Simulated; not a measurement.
How well does each level of theory give the bulk modulus of litharge PbO?

Reference value: 23.1 GPa (measured, temperature not stated, not corrected to a static lattice; as tabulated in Canepa et al. (2012), arXiv:1204.2842).

```csv
level (code),value (GPa),cell (Å³/atom),difference (%)
LDA,24.4,19.02,+5.6
PBE,6.8,23.10,-71
PBEsol,17.0,20.22,-26
PBEsol+SOC,17.1,20.12,-26
r²SCAN,13.0,21.19,-44
r²SCAN+SOC,12.9,21.11,-44
```

The reference's temperature isn't stated, so close values are not ranked against it. Off by more than 20 % (a bound picked here): PBE (-71 %), PBEsol (-26 %), PBEsol+SOC (-26 %), r²SCAN (-44 %), r²SCAN+SOC (-44 %). All levels keep the layered litharge structure (P4/nmm), and those with the largest cells (PBE, r²SCAN, r²SCAN+SOC) are the softest: without a dispersion term, their layers are bound too weakly.

The measured value isn't corrected to a static lattice, so vibrations enter the comparison. A static lattice is as a rule stiffer than a warm one, by over a tenth in soft solids.  Density-functional levels without +SOC have no spin–orbit coupling. LDA, PBE, PBEsol, PBEsol+SOC, r²SCAN, r²SCAN+SOC: the cell comes from a level without a dispersion term, which matters for the spacing of layers, chains or molecules. Each level is taken at its own relaxed cell. Cutoffs differ between the levels. The program's density-functional and Hartree–Fock values are scalar-relativistic unless marked +SOC, with PAW data made under PBE.

Differences are worked out from the printed values.

The program is a quantum-chemistry and plane-wave code.
